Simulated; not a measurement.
Q: ZnF2 (rutile, space group No. 136) is relaxed with the unnamed program at the PBEsol level (PAW). What lattice parameters of the conventional cell result?

A: a = 4.717 Å, c = 3.129 Å.

Q: Give the free coordinates with the occupied sites.

A: In one choice of origin and axes:

```
atom  site  symmetry       x       y       z
----  ----  --------  ------  ------  ------
Zn      2a      m.mm  0.0000  0.0000  0.0000
F       4f      m.2m  0.3038  0.3038  0.0000
```

Q: Is it a metal or does it have a gap at this level?

A: A gap of 3.45 eV, direct.

Measured, for comparison: gap (eV) 7.50 [temperature not stated; as given in Dominik Kurzydłowski, Anna Oleksiak, Sharad Babu Pillai et al., Inorganic Chemistry (2020), arXiv:1912.01850] against 3.45; a (Å) 4.704 [room temperature; as given in Dominik Kurzydłowski, Anna Oleksiak, Sharad Babu Pillai et al., Inorganic Chemistry (2020), arXiv:1912.01850] against 4.717; c (Å) 3.134 [room temperature; as given in Dominik Kurzydłowski, Anna Oleksiak, Sharad Babu Pillai et al., Inorganic Chemistry (2020), arXiv:1912.01850] against 3.129. The calculation is for a static lattice.

Space group P4_2/mnm (rutile). The PBEsol relaxation kept the symmetry of its start.

Potentials: the later of the program's two PAW sets.
